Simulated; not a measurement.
# BH₄+ (singlet): correlated methods under varied settings at distance B1–H3 = 2.254 Å

What do other methods and options give for BH₄+ (singlet) at this geometry, and how long do they take?

Computed with an electronic-structure code, Gaussian basis. Level: the settings change from run to run.

21 further runs of the same task are left out: 1 for a mislabelled method, 15 that didn't finish, 5 set aside as unsound or not needed.

## (1) What is computed

The geometry derives from a PBE0/def2-TZVP stationary point (not a proven minimum). One bond is set to the value named and the two fragments are kept rigid.

5 atoms, charge 1, spin multiplicity 1.

Atoms are counted from 1 here; the program's logs count them from 0.

Bond lengths: B1–H2 1.210 Å, B1–H4 1.210 Å, B1–H5 1.210 Å. Angles: H2–B1–H4 90.0°, H2–B1–H5 180.0°, H4–B1–H5 90.0°.

## (2) HF/cc-pVDZ

Input file in.yaml:

```yaml
crystal:
  periodic: [false, false, false]
  atoms:
    - {symbol: B, position_ang: [0.001249, 0.049786, -0.050442]}
    - {symbol: H, position_ang: [-0.014334, 0.911212, 0.799391]}
    - {symbol: H, position_ang: [-0.038466, -1.533317, 1.553529]}
    - {symbol: H, position_ang: [0.022572, 0.899753, -0.911613]}
    - {symbol: H, position_ang: [0.016832, -0.811640, -0.900275]}
basis:
  gaussian: {orbitals: cc-pVDZ}
total_charge: 1
magnetization: {spin_polarized: false}
hamiltonian: {xc: hf}
output: {orbitals: {seedname: orbitals}}
```

On the command line:

```console
> dft run in.yaml --threads 1 --pin off --events-out ev --progress --plain --max-ram 2393MiB
```

The log of the run:

```text
Functional definition: HF
  name "HF"
  cite "Fock, Z. Phys. 61, 126 (1930) doi:10.1007/BF01340294"
  parent pbe
  exchange = exact_x
  correlation = 0
304 factors; integrals over basis functions are off by at most 1.7e-3 eV
mean field evaluation 1: about -718.0023 eV, gradient 1.4e1 eV
mean field evaluation 2: about -718.0021 eV, gradient 1.4e1 eV
mean field evaluation 4: about -719.2979 eV, gradient 1.2e0 eV
mean field evaluation 8: about -719.3109 eV, gradient 2.1e-4 eV
mean field -719.31093217 eV, -26.4341891909 hartree, gradient 1.2e-5 eV, S^2 0.000000; 0 other end points of the search recorded, 0 dependent functions left out
reference -719.31093217 eV, -26.4341891909 hartree; 4, 4 occupied and 30, 30 virtual orbitals, 304 factors
Total energy: -719.31093217 eV, -26.4341891909 hartree
```

Wall time 0.15 s (1 thread of Intel Xeon Platinum 8375C at 2.90GHz, shared host).

## (3) CCSDT on RHF/cc-pVDZ

Changes to in.yaml since step 2:

```diff
@@ -9,6 +9,7 @@
 basis:
-  gaussian: {orbitals: cc-pVDZ}
+  gaussian: {orbitals: cc-pVDZ, point_charges: [{charge: -0.50, position_ang: [4.221, -0.865, 0.182]}]}
 total_charge: 1
 magnetization: {spin_polarized: false}
-hamiltonian: {xc: hf}
-output: {orbitals: {seedname: orbitals}}
+hamiltonian: {pseudopotentials: {relativity: scalar}}
+correlation: {method: ccsdt, electrons: valence, diis_vectors: 2}
+scf: {lower_state_search: off}
```

Launched as before.

The log of the run, cut to the lines that bear on the results:

```text
Functional definition: HF
  name "HF"
  cite "Fock, Z. Phys. 61, 126 (1930) doi:10.1007/BF01340294"
  parent pbe
[...]
633 factors; integrals over basis functions are off by at most 1.7e-7 eV
[...]
mean field -721.09249830 eV, -26.4996605384 hartree, gradient 2.4e-6 eV, S^2 0.000000; 0 other end points of the search recorded, 0 dependent functions left out
1 core orbitals not correlated: weight in the atoms' cores, before any rotation towards them, 1.000 or more for the frozen orbitals, at most 0.000 for the correlated occupied ones
reference -721.09249830 eV, -26.4996605384 hartree; 3, 3 occupied and 30, 30 virtual orbitals, 633 factors
second order -3.18215778 eV of doubles, -0.00000000 eV of singles
cycle   1  -3.70226756 eV  change   -5.2e-1 eV  update   1.1e-1
[...]
cycle  21  -4.32412673 eV  change   -1.2e-7 eV  update   1.6e-7
Total energy: -725.41662502 eV, -26.6585692646 hartree
Relativity: scalar
Checks for a lower state left out: stability, starts, cluster_reference, orbital_swaps, neighbouring_geometries, increment
```

It took 1.4 s on 1 thread of Intel Xeon Platinum 8375C at 2.90GHz, shared host.

From the report: correlation -4.3241 eV; T1 0.054; largest double amplitude 0.36.

## (4) MP2 on UHF/def2-mTZVP

Input file in.yaml:

```yaml
crystal:
  periodic: [false, false, false]
  atoms:
    - {symbol: B, position_ang: [0.001249, 0.049786, -0.050442]}
    - {symbol: H, position_ang: [-0.014334, 0.911212, 0.799391]}
    - {symbol: H, position_ang: [-0.038466, -1.533317, 1.553529]}
    - {symbol: H, position_ang: [0.022572, 0.899753, -0.911613]}
    - {symbol: H, position_ang: [0.016832, -0.811640, -0.900275]}
basis:
  gaussian: {orbitals: def2-mTZVP}
total_charge: 1
magnetization: {spin_polarized: true, initial_magnetization: 0}
correlation: {method: mp2, electrons: outside_noble_gas}
```

Same command.

The log of the run:

```text
Functional definition: HF
  name "HF"
  cite "Fock, Z. Phys. 61, 126 (1930) doi:10.1007/BF01340294"
  parent pbe
  exchange = exact_x
  correlation = 0
321 factors; integrals over basis functions are off by at most 1.1e-3 eV
mean field evaluation 1: about -717.9768 eV, gradient 1.1e1 eV
mean field evaluation 2: about -717.9740 eV, gradient 1.1e1 eV
mean field evaluation 4: about -719.3332 eV, gradient 8.8e-1 eV
mean field evaluation 8: about -719.3453 eV, gradient 1.9e-4 eV
mean field evaluation 16: about -720.3815 eV, gradient 9.9e-3 eV
mean field evaluation 32: about -720.3815 eV, gradient 1.1e-6 eV
mean field -720.38153690 eV, -26.4735331891 hartree, gradient 1.8e-6 eV, S^2 0.824858; 4 other end points of the search recorded, 0 dependent functions left out
1 core orbitals not correlated: weight in the atoms' cores, before any rotation towards them, 1.000 or more for the frozen orbitals, at most 0.000 for the correlated occupied ones
reference -720.38153690 eV, -26.4735331891 hartree; 3, 3 occupied and 27, 27 virtual orbitals, 321 factors
second order -1.74168970 eV of doubles, -0.00000000 eV of singles
Total energy: -722.12322661 eV, -26.5375391051 hartree
```

Run time: 0.21 s. Hardware: 1 thread of Intel Xeon Platinum 8375C at 2.90GHz, shared host.

From the report: ⟨S²⟩ of the determinant 0.825 (pure singlet: 0.00). The determinant is far from a pure spin state, so its energy mixes those of several spin states (harmless only where they are near-degenerate, as at dissociation).

## (5) BCCD on UHF/STO-3G

Changes to in.yaml since step 4:

```diff
@@ -9,5 +9,5 @@
 basis:
-  gaussian: {orbitals: def2-mTZVP}
+  gaussian: {orbitals: STO-3G}
 total_charge: 1
 magnetization: {spin_polarized: true, initial_magnetization: 0}
-correlation: {method: mp2, electrons: outside_noble_gas}
+correlation: {method: bccd, electrons: outside_noble_gas}
```

Same command.

The log of the run, cut to the lines that bear on the results:

```text
Functional definition: HF
  name "HF"
  cite "Fock, Z. Phys. 61, 126 (1930) doi:10.1007/BF01340294"
  parent pbe
[...]
113 factors; integrals over basis functions are off by at most 7.3e-5 eV
[...]
mean field -711.11645127 eV, -26.1330475723 hartree, gradient 2.4e-6 eV, S^2 0.814037; 11 other end points of the search recorded, 0 dependent functions left out
determinant -711.11645127 eV, -26.1330475723 hartree, with singles and doubles -712.75775439 eV, -26.1933643491 hartree
determinant -704.13607365 eV, -25.8765234262 hartree, with singles and doubles -705.18596955 eV, -25.9151063887 hartree
1 core orbitals not correlated: weight in the atoms' cores, before any rotation towards them, 1.000 or more for the frozen orbitals, at most 0.000 for the correlated occupied ones
reference -711.11645127 eV, -26.1330475723 hartree; 3, 3 occupied and 5, 5 virtual orbitals, 113 factors
second order -0.91260032 eV of doubles, -0.00000000 eV of singles
cycle   1  -1.83118627 eV  change   -1.9e-1 eV  update   6.7e-2
[...]
cycle  19  -1.80096277 eV  change    6.4e-6 eV  update   2.9e-6
WARN: the results are in doubt because among natural orbitals full CI differs from the method by -0.091 eV
Total energy: -712.91741405 eV, -26.1992317335 hartree
In doubt: among natural orbitals full CI differs from the method by -0.091 eV
```

Run time: 0.45 s. Hardware: 1 thread of Intel Xeon Platinum 8375C at 2.90GHz, shared host.

From the report: ⟨S²⟩ of the determinant 0.814 (pure singlet: 0.00); correlation -1.8010 eV; largest double amplitude 0.38. The determinant is far from a pure spin state, so its energy mixes those of several spin states (harmless only where they are near-degenerate, as at dissociation). The program marks this result as in doubt; its last lines say why.

## (6) CISD/pcseg-2

Changes to in.yaml since step 5:

```diff
@@ -9,5 +9,4 @@
 basis:
-  gaussian: {orbitals: STO-3G}
+  gaussian: {orbitals: pcseg-2}
 total_charge: 1
-magnetization: {spin_polarized: true, initial_magnetization: 0}
-correlation: {method: bccd, electrons: outside_noble_gas}
+correlation: {active_space: {ras: {orbitals: [3, 0, 82], electrons: 6, max_holes: 2, max_particles: 2}, fixed_orbitals: true}}
```

Same command.

The log of the run:

```text
Functional definition: HF
  name "HF"
  cite "Fock, Z. Phys. 61, 126 (1930) doi:10.1007/BF01340294"
  parent pbe
  exchange = exact_x
  correlation = 0
468 factors; integrals over basis functions are off by at most 2.4e-3 eV
mean field evaluation 1: about -717.9815 eV, gradient 1.7e1 eV
mean field evaluation 2: about -717.9822 eV, gradient 1.7e1 eV
mean field evaluation 4: about -719.5112 eV, gradient 1.3e0 eV
mean field evaluation 8: about -719.5240 eV, gradient 6.4e-4 eV
mean field -719.52402559 eV, -26.4420202294 hartree, gradient 3.1e-6 eV, S^2 0.000000; 0 other end points of the search recorded, 0 dependent functions left out
reference -719.52402559 eV, -26.4420202294 hartree; 4, 4 occupied and 82, 82 virtual orbitals, 468 factors
state -723.81723942 eV, -26.5997929276 hartree
Total energy: -723.81723942 eV, -26.5997929276 hartree
```

Wall time 3.6 s (1 thread of Intel Xeon Platinum 8375C at 2.90GHz, shared host); peak memory 0.28 GiB.

From the report: 22,971 determinants.

## (7) CCSD/def2-SVPD

Changes to in.yaml since step 6:

```diff
@@ -9,4 +9,6 @@
 basis:
-  gaussian: {orbitals: pcseg-2}
+  gaussian: {orbitals: def2-SVPD}
 total_charge: 1
-correlation: {active_space: {ras: {orbitals: [3, 0, 82], electrons: 6, max_holes: 2, max_particles: 2}, fixed_orbitals: true}}
+magnetization: {spin_polarized: true, initial_magnetization: 0}
+hamiltonian: {xc: {name: r2SCAN}}
+correlation: {method: ccsd, electrons: valence, diis_vectors: 2}
```

Same command.

The log of the run, cut to the lines that bear on the results:

```text
Functional definition: r2SCAN
  name "r2SCAN"
  cite "Furness, Kaplan, Ning, Perdew & Sun, J. Phys. Chem. Lett. 11, 8208 (2020) doi:10.1021/acs.jpclett.0c02405"
  cite "Furness, Kaplan, Ning, Perdew & Sun, J. Phys. Chem. Lett. 11, 9248 (2020) doi:10.1021/acs.jpclett.0c03077"
  parent r2scan
[...]
518 factors; integrals over basis functions are off by at most 1.2e-3 eV
[...]
mean field -725.34652545 eV, -26.6559931526 hartree, gradient 1.7e-6 eV, S^2 0.380620; 3 other end points of the search recorded, 0 dependent functions left out
1 core orbitals not correlated: weight in the atoms' cores, before any rotation towards them, 1.000 or more for the frozen orbitals, at most 0.000 for the correlated occupied ones
reference -719.25030651 eV, -26.4319612387 hartree; 3, 3 occupied and 48, 48 virtual orbitals, 518 factors
second order -2.73823285 eV of doubles, -0.17366627 eV of singles
cycle   1  -3.26472196 eV  change   -5.3e-1 eV  update   5.9e-2
[...]
cycle  24  -3.70200774 eV  change    6.9e-7 eV  update   1.1e-6
WARN: the results are in doubt because among natural orbitals full CI differs from the method by -0.091 eV
Total energy: -722.95231424 eV, -26.5680075137 hartree
In doubt: among natural orbitals full CI differs from the method by -0.091 eV
```

Run time: 3.7 s. Hardware: 1 thread of Intel Xeon Platinum 8375C at 2.90GHz, shared host.

From the report: ⟨S²⟩ of the determinant 0.381 (pure singlet: 0.00); correlation -3.7020 eV; T1 0.060; largest double amplitude 0.31. The orbitals are Kohn-Sham ones, so correlation energy and T1 don't compare with those on Hartree-Fock orbitals. The program marks this result as in doubt; its last lines say why.

## (8) All runs side by side

Where basis and cores are those of an earlier FCI/cc-pVDZ run (-723.6329 eV), and the state is the same kind, the miss against it is given. † marks a result that the program doubts.

```tsv
level	correlated	functions	energy (eV)	from FCI (meV)	time
HF/cc-pVDZ		34	-719.3109	4321.9	0.15 s
CCSDT on RHF/cc-pVDZ (beside a point charge, relativity set)	valence	34	-725.4166		1.4 s
MP2 on UHF/def2-mTZVP	outside noble gas	31	-722.1232		0.21 s
BCCD on UHF/STO-3G †	outside noble gas	9	-712.9174		0.45 s
CISD/pcseg-2	valence	86	-723.8172		3.6 s
CCSD/def2-SVPD (on r2SCAN orbitals) †	valence	52	-722.9523		3.7 s
```

## (9) Summary of results

```
quantity                                         value
    runs                                             6
quickest                            HF/cc-pVDZ, 0.15 s
 slowest  CCSD/def2-SVPD (on r2SCAN orbitals) †, 3.7 s
```

In words: Total energies in different bases, with other cores or another treatment of relativity can't be set against each other. CCSD/def2-SVPD (on r2SCAN orbitals) † took 25 times as long as HF/cc-pVDZ; the jobs differ in more than the method. Hartree-Fock, CASSCF and CASCI lack dynamic correlation by design.
